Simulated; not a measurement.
**PH₄ (doublet): one geometry, many settings at distance P1–H2 = 5.159 Å**

What do other methods and options give for PH₄ (doublet) at this geometry, and how long do they take?

The runs use an electronic-structure code, Gaussian basis; the settings change from run to run.

15 further runs of the same task are left out: 11 that didn't finish, 4 set aside as unsound or not needed.

**1. What is computed**

The geometry derives from a PBE0/def2-TZVP stationary point (not a proven minimum). One bond is set to the value named and the two fragments are kept rigid.

5 atoms, charge 0, spin multiplicity 2.

Atoms are counted from 1 here; the program's logs count them from 0.

Bond lengths: P1–H3 1.410 Å, P1–H4 1.410 Å, P1–H5 1.519 Å. Angles: H3–P1–H4 99.8°, H3–P1–H5 92.8°, H4–P1–H5 92.8°.

**2. BCCD on ROHF/6-31G**

File in.yaml:

```yaml
crystal:
  periodic: [false, false, false]
  atoms:
    - {symbol: P, position_ang: [0.037627, 0.000000, 0.104501]}
    - {symbol: H, position_ang: [0.431404, 0.000000, -5.039449]}
    - {symbol: H, position_ang: [-0.870630, 1.078238, 0.104501]}
    - {symbol: H, position_ang: [-0.870630, -1.078238, 0.104501]}
    - {symbol: H, position_ang: [0.153577, 0.000000, 1.619169]}
basis:
  gaussian: {orbitals: 6-31G}
magnetization: {spin_polarized: false, initial_magnetization: 1}
correlation: {method: bccd, electrons: outside_noble_gas, diis_vectors: 12}
accuracy: high
```

Run with:

```sh
$ dft run in.yaml --threads 1 --pin off --events-out ev --progress --plain --max-ram 2393MiB
```

Standard output, shortened:

```text
Functional definition: HF
  name "HF"
  cite "Fock, Z. Phys. 61, 126 (1930) doi:10.1007/BF01340294"
  parent pbe
[...]
449 factors; integrals over basis functions are off by at most 3.4e-9 eV
[...]
mean field -9330.54059222 eV, -342.8910422965 hartree, gradient 1.5e-8 eV, S^2 0.750000; 0 other end points of the search recorded, 0 dependent functions left out
5 core orbitals not correlated: weight in the atoms' cores, before any rotation towards them, 1.000 or more for the frozen orbitals, at most 0.000 for the correlated occupied ones
reference -9330.54059222 eV, -342.8910422965 hartree; 5, 4 occupied and 11, 12 virtual orbitals, 449 factors
second order -1.76162599 eV of doubles, -0.00000067 eV of singles
cycle   1  -2.16594715 eV  change   -4.0e-1 eV  update   5.1e-2
[...]
cycle  20  -2.35717213 eV  change   2.8e-10 eV  update  5.2e-10
Total energy: -9332.89776435 eV, -342.9776667745 hartree
```

Wall time 1.6 s (1 thread of Intel Xeon Platinum 8259CL at 2.50GHz, shared host).

From the report: correlation -2.3572 eV; largest double amplitude 0.07.

**3. CCSDT on UHF/6-31G**

in.yaml, as its differences from that of step 2:

```diff
@@ -10,4 +10,3 @@
   gaussian: {orbitals: 6-31G}
-magnetization: {spin_polarized: false, initial_magnetization: 1}
-correlation: {method: bccd, electrons: outside_noble_gas, diis_vectors: 12}
-accuracy: high
+magnetization: {spin_polarized: true, initial_magnetization: 1}
+correlation: {method: ccsdt, electrons: all}
```

Launched as before.

Standard output, shortened:

```text
Functional definition: HF
  name "HF"
  cite "Fock, Z. Phys. 61, 126 (1930) doi:10.1007/BF01340294"
  parent pbe
[...]
430 factors; integrals over basis functions are off by at most 2.6e-7 eV
[...]
mean field -9330.54059294 eV, -342.8910423229 hartree, gradient 1.1e-6 eV, S^2 0.750000; 0 other end points of the search recorded, 0 dependent functions left out
reference -9330.54059294 eV, -342.8910423229 hartree; 10, 9 occupied and 11, 12 virtual orbitals, 430 factors
second order -1.85621626 eV of doubles, -0.00000000 eV of singles
cycle   1  -2.24829602 eV  change   -3.9e-1 eV  update   5.3e-2
[...]
cycle  10  -2.47310043 eV  change   -8.2e-8 eV  update   9.8e-7
Total energy: -9333.01369337 eV, -342.9819270875 hartree
```

Run time: 5.5 s. Hardware: 1 thread of Intel Xeon Platinum 8259CL at 2.50GHz, shared host.

From the report: ⟨S²⟩ of the determinant 0.750 (pure doublet: 0.75); correlation -2.4731 eV; T1 0.004; largest double amplitude 0.08.

**4. BCCD on ROHF/6-31G***

in.yaml, as its differences from that of step 3:

```diff
@@ -9,4 +9,6 @@
 basis:
-  gaussian: {orbitals: 6-31G}
-magnetization: {spin_polarized: true, initial_magnetization: 1}
-correlation: {method: ccsdt, electrons: all}
+  gaussian: {orbitals: "6-31G*"}
+magnetization: {spin_polarized: false, initial_magnetization: 1}
+correlation: {method: bccd, electrons: valence}
+accuracy: high
+output: {forces: true}
```

Same command.

Standard output, shortened:

```text
Functional definition: HF
  name "HF"
  cite "Fock, Z. Phys. 61, 126 (1930) doi:10.1007/BF01340294"
  parent pbe
[...]
505 factors; integrals over basis functions are off by at most 4.1e-9 eV
[...]
mean field -9331.88001735 eV, -342.9402652620 hartree, gradient 6.1e-9 eV, S^2 0.750000; 0 other end points of the search recorded, 0 dependent functions left out
[...]
5 core orbitals not correlated: weight in the atoms' cores, before any rotation towards them, 1.000 or more for the frozen orbitals, at most 0.000 for the correlated occupied ones
reference -9331.88001735 eV, -342.9402652620 hartree; 5, 4 occupied and 17, 18 virtual orbitals, 505 factors
second order -2.85590288 eV of doubles, -0.00000067 eV of singles
cycle   1  -3.37125381 eV  change   -5.2e-1 eV  update   5.7e-2
[...]
cycle  21  -3.58388641 eV  change  -8.8e-11 eV  update  6.9e-10
[...]
Total energy: -9335.46390375 eV, -343.0719706582 hartree
Atom 0 at     0.037627     0.000000     0.104501 Å, force     0.915677     0.000000     1.722091 eV/Å
Atom 1 at     0.431404     0.000000    -5.039449 Å, force    -0.000095     0.000000     0.000808 eV/Å
Atom 2 at    -0.870630     1.078238     0.104501 Å, force    -0.433608     0.009226    -0.061843 eV/Å
Atom 3 at    -0.870630    -1.078238     0.104501 Å, force    -0.433608    -0.009226    -0.061843 eV/Å
Atom 4 at     0.153577     0.000000     1.619169 Å, force    -0.048367     0.000000    -1.599213 eV/Å
Dipole moment:    -0.178330    -0.000000     0.082405 e Å
```

Run time: 2.6 s. Hardware: 1 thread of Intel Xeon Platinum 8259CL at 2.50GHz, shared host.

From the report: correlation -3.5839 eV; largest double amplitude 0.06.

**5. MRCISD+Q(3,7)/6-31G***

in.yaml, as its differences from that of step 4:

```diff
@@ -11,4 +11,2 @@
 magnetization: {spin_polarized: false, initial_magnetization: 1}
-correlation: {method: bccd, electrons: valence}
-accuracy: high
-output: {forces: true}
+correlation: {method: fic_mrcisd_q, electrons: outside_noble_gas, active_space: {window: {electrons: 3, orbitals: 7}}}
```

Launched as before.

Standard output, shortened:

```text
Functional definition: HF
  name "HF"
  cite "Fock, Z. Phys. 61, 126 (1930) doi:10.1007/BF01340294"
  parent pbe
[...]
293 factors; integrals over basis functions are off by at most 1.0e-3 eV
[...]
mean field -9331.87998643 eV, -342.9402641259 hartree, gradient 9.0e-7 eV, S^2 0.750000; 0 other end points of the search recorded, 0 dependent functions left out
reference -9331.87998643 eV, -342.9402641259 hartree; 10, 9 occupied and 17, 18 virtual orbitals, 293 factors
state -9332.54080128 eV, -342.9645486236 hartree
contracted CI cycle   1: correlation 0.00000000 eV, 0.0000000000 hartree, residual 1.25e1 eV
contracted CI cycle   2: correlation -2.61197554 eV, -0.0959883306 hartree, residual 3.15e0 eV
contracted CI cycle   3: correlation -2.81092889 eV, -0.1032997314 hartree, residual 1.16e0 eV
contracted CI cycle   4: correlation -2.83847382 eV, -0.1043119888 hartree, residual 3.73e-1 eV
contracted CI cycle   5: correlation -2.84132400 eV, -0.1044167310 hartree, residual 1.30e-1 eV
contracted CI cycle   6: correlation -2.84166321 eV, -0.1044291967 hartree, residual 4.16e-2 eV
contracted CI cycle   7: correlation -2.84169698 eV, -0.1044304379 hartree, residual 1.43e-2 eV
contracted CI cycle   8: correlation -2.84170091 eV, -0.1044305822 hartree, residual 4.74e-3 eV
contracted CI cycle   9: correlation -2.84170135 eV, -0.1044305984 hartree, residual 1.62e-3 eV
contracted CI cycle  10: correlation -2.84170140 eV, -0.1044306002 hartree, residual 5.18e-4 eV
state -9332.54080128 eV, -342.9645486236 hartree; corrected -9335.56056809 eV, -343.0755230072 hartree
Total energy: -9335.56056809 eV, -343.0755230072 hartree
```

Wall time 6 s (1 thread of Intel Xeon Platinum 8259CL at 2.50GHz, shared host).

From the report: 96 determinants; active occupations 1.96, 1.00, 0.02, 0.02, 0.01, 0.00, 0.00.

**6. BCCD on UHF/6-31G**

in.yaml, as its differences from that of step 5:

```diff
@@ -9,4 +9,5 @@
 basis:
-  gaussian: {orbitals: "6-31G*"}
-magnetization: {spin_polarized: false, initial_magnetization: 1}
-correlation: {method: fic_mrcisd_q, electrons: outside_noble_gas, active_space: {window: {electrons: 3, orbitals: 7}}}
+  gaussian: {orbitals: 6-31G, fitting: {mean_field: def2-universal-jkfit}}
+magnetization: {spin_polarized: true, initial_magnetization: 1}
+correlation: {method: bccd, electrons: outside_noble_gas}
+output: {forces: true}
```

Launched as before.

Standard output, shortened:

```text
Functional definition: HF
  name "HF"
  cite "Fock, Z. Phys. 61, 126 (1930) doi:10.1007/BF01340294"
  parent pbe
[...]
200 factors; integrals over basis functions are off by at most 2.2e-1 eV
[...]
mean field -9330.54062894 eV, -342.8910436460 hartree, gradient 7.9e-7 eV, S^2 0.750000; 0 other end points of the search recorded, 0 dependent functions left out
5 core orbitals not correlated: weight in the atoms' cores, before any rotation towards them, 1.000 or more for the frozen orbitals, at most 0.000 for the correlated occupied ones
reference -9330.54062894 eV, -342.8910436460 hartree; 5, 4 occupied and 11, 12 virtual orbitals, 200 factors
second order -1.75767163 eV of doubles, -0.00000000 eV of singles
cycle   1  -2.16434975 eV  change   -4.1e-1 eV  update   5.2e-2
[...]
cycle   9  -2.35692433 eV  change   -8.4e-7 eV  update   1.2e-6
[...]
Total energy: -9332.89755327 eV, -342.9776590176 hartree
Atom 0 at     0.037627     0.000000     0.104501 Å, force     1.480268     0.000000     1.176710 eV/Å
Atom 1 at     0.431404     0.000000    -5.039449 Å, force    -0.000091     0.000000     0.000800 eV/Å
Atom 2 at    -0.870630     1.078238     0.104501 Å, force    -0.793442     0.596669    -0.145630 eV/Å
Atom 3 at    -0.870630    -1.078238     0.104501 Å, force    -0.793442    -0.596669    -0.145630 eV/Å
Atom 4 at     0.153577     0.000000     1.619169 Å, force     0.106707     0.000000    -0.886249 eV/Å
Dipole moment:    -0.249385    -0.000000     0.127618 e Å
```

Run time: 0.72 s. Hardware: 1 thread of Intel Xeon Platinum 8259CL at 2.50GHz, shared host.

From the report: ⟨S²⟩ of the determinant 0.750 (pure doublet: 0.75); correlation -2.3569 eV; largest double amplitude 0.07.

**7. CASCI(1,6)/6-31G**

in.yaml, as its differences from that of step 6:

```diff
@@ -9,5 +9,5 @@
 basis:
-  gaussian: {orbitals: 6-31G, fitting: {mean_field: def2-universal-jkfit}}
-magnetization: {spin_polarized: true, initial_magnetization: 1}
-correlation: {method: bccd, electrons: outside_noble_gas}
+  gaussian: {orbitals: 6-31G}
+magnetization: {spin_polarized: false, initial_magnetization: 1}
+correlation: {active_space: {window: {electrons: 1, orbitals: 6}, fixed_orbitals: true, states: [{multiplicity: 2, weights: [1, 1, 1]}]}}
 output: {forces: true}
```

The command is unchanged.

Standard output, shortened:

```text
Functional definition: HF
  name "HF"
  cite "Fock, Z. Phys. 61, 126 (1930) doi:10.1007/BF01340294"
  parent pbe
[...]
430 factors; integrals over basis functions are off by at most 2.6e-7 eV
[...]
mean field -9330.54059220 eV, -342.8910422958 hartree, gradient 4.4e-6 eV, S^2 0.750000; 0 other end points of the search recorded, 0 dependent functions left out
reference -9330.54059220 eV, -342.8910422958 hartree; 10, 9 occupied and 11, 12 virtual orbitals, 430 factors
state -9330.54059220 eV, -342.8910422958 hartree
state -9315.79203996 eV, -342.3490429980 hartree
state -9314.93098473 eV, -342.3173998017 hartree
[...]
Total energy: -9320.42120563 eV, -342.5191616985 hartree
Atom 0 at     0.037627     0.000000     0.104501 Å, force     2.582683     0.000000    -0.121303 eV/Å
Atom 1 at     0.431404     0.000000    -5.039449 Å, force    -0.008108    -0.000000     0.381092 eV/Å
Atom 2 at    -0.870630     1.078238     0.104501 Å, force    -1.300006     0.687997     0.019383 eV/Å
Atom 3 at    -0.870630    -1.078238     0.104501 Å, force    -1.300006    -0.687997     0.019383 eV/Å
Atom 4 at     0.153577     0.000000     1.619169 Å, force     0.025437    -0.000000    -0.298555 eV/Å
Dipole moment:     0.049408     0.000000    -3.301076 e Å
```

Wall time 0.48 s (1 thread of Intel Xeon Platinum 8259CL at 2.50GHz, shared host).

From the report: 4 determinants; active occupations (of the averaged states) 0.33, 0.33, 0.33, 0.00, 0.00, 0.00.

**8. CCSD(T)/6-31G**

File in.yaml:

```yaml
crystal:
  periodic: [false, false, false]
  atoms:
    - {symbol: P, position_ang: [0.037627, 0.000000, 0.104501]}
    - {symbol: H, position_ang: [0.431404, 0.000000, -5.039449]}
    - {symbol: H, position_ang: [-0.870630, 1.078238, 0.104501]}
    - {symbol: H, position_ang: [-0.870630, -1.078238, 0.104501]}
    - {symbol: H, position_ang: [0.153577, 0.000000, 1.619169]}
basis:
  gaussian: {orbitals: 6-31G, point_charges: [{charge: 0.50, position_ang: [4.018, -0.856, 0.611]}]}
magnetization: {spin_polarized: true, initial_magnetization: 1}
hamiltonian: {xc: {name: B3LYP}}
correlation: {method: ccsd_t, electrons: outside_noble_gas}
accuracy: high
output: {forces: true}
```

The command is unchanged.

Standard output, shortened:

```text
Functional definition: B3LYP
  name "B3LYP"
  cite "Stephens, Devlin, Chabalowski & Frisch, J. Phys. Chem. 98, 11623 (1994) doi:10.1021/j100096a001"
  cite "Becke, Phys. Rev. A 38, 3098 (1988) doi:10.1103/PhysRevA.38.3098"
  cite "Lee, Yang & Parr, Phys. Rev. B 37, 785 (1988) doi:10.1103/PhysRevB.37.785"
  cite "Vosko, Wilk & Nusair, Can. J. Phys. 58, 1200 (1980) doi:10.1139/p80-159"
[...]
449 factors; integrals over basis functions are off by at most 3.3e-9 eV
[...]
mean field -9349.98215971 eV, -343.6055067239 hartree, gradient 5.0e-8 eV, S^2 0.750000; 0 other end points of the search recorded, 0 dependent functions left out
5 core orbitals not correlated: weight in the atoms' cores, before any rotation towards them, 1.000 or more for the frozen orbitals, at most 0.000 for the correlated occupied ones
reference -9330.53373143 eV, -342.8907901670 hartree; 5, 4 occupied and 11, 12 virtual orbitals, 449 factors
second order -1.80398777 eV of doubles, -0.07610084 eV of singles
cycle   1  -2.27133992 eV  change   -4.0e-1 eV  update   5.0e-2
[...]
cycle  20  -2.45012936 eV  change  -2.5e-10 eV  update  6.5e-10
perturbative correction -0.02155860 eV, -0.0007922640 hartree
[...]
Total energy: -9333.00541939 eV, -342.9816230242 hartree
Atom 0 at     0.037627     0.000000     0.104501 Å, force     1.363610    -0.019526     1.230599 eV/Å
Atom 1 at     0.431404     0.000000    -5.039449 Å, force    -0.000108     0.000000     0.000894 eV/Å
Atom 2 at    -0.870630     1.078238     0.104501 Å, force    -0.657260     0.574507    -0.196255 eV/Å
Atom 3 at    -0.870630    -1.078238     0.104501 Å, force    -0.707617    -0.581665    -0.174680 eV/Å
Atom 4 at     0.153577     0.000000     1.619169 Å, force     0.067700     0.000424    -0.817093 eV/Å
Dipole moment:    -0.320499     0.018877     0.113428 e Å
```

Run time: 5.5 s. Hardware: 1 thread of Intel Xeon Platinum 8259CL at 2.50GHz, shared host.

From the report: ⟨S²⟩ of the determinant 0.750 (pure doublet: 0.75); correlation -2.4717 eV; T1 0.011; largest double amplitude 0.07. The orbitals are Kohn-Sham ones, so correlation energy and T1 don't compare with those on Hartree-Fock orbitals.

**9. CCSDT(Q) on UHF/6-31G**

in.yaml, as its differences from that of step 8:

```diff
@@ -9,6 +9,5 @@
 basis:
-  gaussian: {orbitals: 6-31G, point_charges: [{charge: 0.50, position_ang: [4.018, -0.856, 0.611]}]}
+  gaussian: {orbitals: 6-31G, fitting: {mean_field: def2-universal-jkfit}}
 magnetization: {spin_polarized: true, initial_magnetization: 1}
-hamiltonian: {xc: {name: B3LYP}}
-correlation: {method: ccsd_t, electrons: outside_noble_gas}
+correlation: {method: ccsdt_q, electrons: outside_noble_gas}
 accuracy: high
```

Same command.

Standard output, shortened:

```text
Functional definition: HF
  name "HF"
  cite "Fock, Z. Phys. 61, 126 (1930) doi:10.1007/BF01340294"
  parent pbe
[...]
200 factors; integrals over basis functions are off by at most 2.2e-1 eV
[...]
mean field -9330.54062911 eV, -342.8910436522 hartree, gradient 1.7e-8 eV, S^2 0.750000; 0 other end points of the search recorded, 0 dependent functions left out
5 core orbitals not correlated: weight in the atoms' cores, before any rotation towards them, 1.000 or more for the frozen orbitals, at most 0.000 for the correlated occupied ones
reference -9330.54062911 eV, -342.8910436522 hartree; 5, 4 occupied and 11, 12 virtual orbitals, 200 factors
second order -1.75767162 eV of doubles, -0.00000000 eV of singles
cycle   1  -2.16180761 eV  change   -4.0e-1 eV  update   5.3e-2
[...]
cycle  20  -2.38506530 eV  change  -1.8e-11 eV  update  6.8e-10
perturbative correction -0.00156442 eV, -0.0000574915 hartree
[...]
Total energy: -9332.92725883 eV, -342.9787506768 hartree
Atom 0 at     0.037627     0.000000     0.104501 Å, force     1.489186     0.000000     1.161098 eV/Å
Atom 1 at     0.431404     0.000000    -5.039449 Å, force    -0.000091     0.000000     0.000805 eV/Å
Atom 2 at    -0.870630     1.078238     0.104501 Å, force    -0.799646     0.611301    -0.147327 eV/Å
Atom 3 at    -0.870630    -1.078238     0.104501 Å, force    -0.799646    -0.611301    -0.147327 eV/Å
Atom 4 at     0.153577     0.000000     1.619169 Å, force     0.110197    -0.000000    -0.867250 eV/Å
Dipole moment:    -0.248433     0.000000     0.126533 e Å
```

Wall time 14 s (1 thread of Intel Xeon Platinum 8259CL at 2.50GHz, shared host).

From the report: ⟨S²⟩ of the determinant 0.750 (pure doublet: 0.75); correlation -2.3866 eV; T1 0.006; largest double amplitude 0.08.

**10. CCSDT(Q) on ROHF/6-31G**

in.yaml, as its differences from that of step 9:

```diff
@@ -9,6 +9,5 @@
 basis:
-  gaussian: {orbitals: 6-31G, fitting: {mean_field: def2-universal-jkfit}}
-magnetization: {spin_polarized: true, initial_magnetization: 1}
-correlation: {method: ccsdt_q, electrons: outside_noble_gas}
-accuracy: high
+  gaussian: {orbitals: 6-31G}
+magnetization: {spin_polarized: false, initial_magnetization: 1}
+correlation: {method: ccsdt_q, electrons: outside_noble_gas, diis_vectors: 12}
 output: {forces: true}
```

Launched as before.

Standard output, shortened:

```text
Functional definition: HF
  name "HF"
  cite "Fock, Z. Phys. 61, 126 (1930) doi:10.1007/BF01340294"
  parent pbe
[...]
430 factors; integrals over basis functions are off by at most 2.6e-7 eV
[...]
mean field -9330.54059220 eV, -342.8910422958 hartree, gradient 4.4e-6 eV, S^2 0.750000; 0 other end points of the search recorded, 0 dependent functions left out
5 core orbitals not correlated: weight in the atoms' cores, before any rotation towards them, 1.000 or more for the frozen orbitals, at most 0.000 for the correlated occupied ones
reference -9330.54059220 eV, -342.8910422958 hartree; 5, 4 occupied and 11, 12 virtual orbitals, 430 factors
second order -1.76162599 eV of doubles, -0.00000067 eV of singles
cycle   1  -2.16337549 eV  change   -4.0e-1 eV  update   5.3e-2
[...]
cycle  10  -2.38529501 eV  change   -1.6e-7 eV  update   9.2e-7
perturbative correction -0.00155715 eV, -0.0000572241 hartree
[...]
Total energy: -9332.92744436 eV, -342.9787574947 hartree
Atom 0 at     0.037627     0.000000     0.104501 Å, force     1.485845    -0.000000     1.164569 eV/Å
Atom 1 at     0.431404     0.000000    -5.039449 Å, force    -0.000095     0.000000     0.000812 eV/Å
Atom 2 at    -0.870630     1.078238     0.104501 Å, force    -0.797856     0.609094    -0.147359 eV/Å
Atom 3 at    -0.870630    -1.078238     0.104501 Å, force    -0.797856    -0.609094    -0.147359 eV/Å
Atom 4 at     0.153577     0.000000     1.619169 Å, force     0.109961     0.000000    -0.870664 eV/Å
Dipole moment:    -0.248471     0.000000     0.126644 e Å
```

Wall time 14 s (1 thread of Intel Xeon Platinum 8259CL at 2.50GHz, shared host).

From the report: correlation -2.3869 eV; T1 0.006; largest double amplitude 0.08.

**11. The runs in one table**

Where basis and cores are those of an earlier FCI/6-31G run (-9332.9277 eV), and the state is the same kind, the miss against it is given.

```tsv
level	correlated	functions	energy (eV)	from FCI (meV)	time
BCCD on ROHF/6-31G	outside noble gas	21	-9332.8978	30.0	1.6 s
CCSDT on UHF/6-31G	all	21	-9333.0137		5.5 s
BCCD on ROHF/6-31G*	valence	27	-9335.4639		2.6 s
MRCISD+Q(3,7)/6-31G*	outside noble gas	27	-9335.5606		6 s
BCCD on UHF/6-31G	outside noble gas	21	-9332.8976	30.2	0.72 s
CASCI(1,6)/6-31G (mean of several states)		21	-9320.4212		0.48 s
CCSD(T)/6-31G (beside a point charge, on B3LYP orbitals)	outside noble gas	21	-9333.0054		5.5 s
CCSDT(Q) on UHF/6-31G	outside noble gas	21	-9332.9273	0.5	14 s
CCSDT(Q) on ROHF/6-31G	outside noble gas	21	-9332.9274	0.3	14 s
```

**12. What came out**

| quantity | value |
| --- | --- |
| runs | 9 |
| quickest | CASCI(1,6)/6-31G (mean of several states), 0.48 s |
| slowest | CCSDT(Q) on UHF/6-31G, 14 s |

What this shows: Total energies in different bases, with other cores or another treatment of relativity can't be set against each other. CCSDT(Q) on UHF/6-31G took 29 times as long as CASCI(1,6)/6-31G (mean of several states); the jobs differ in more than the method. Among the correlated runs with a miss given, it spans +0 to +30 meV.
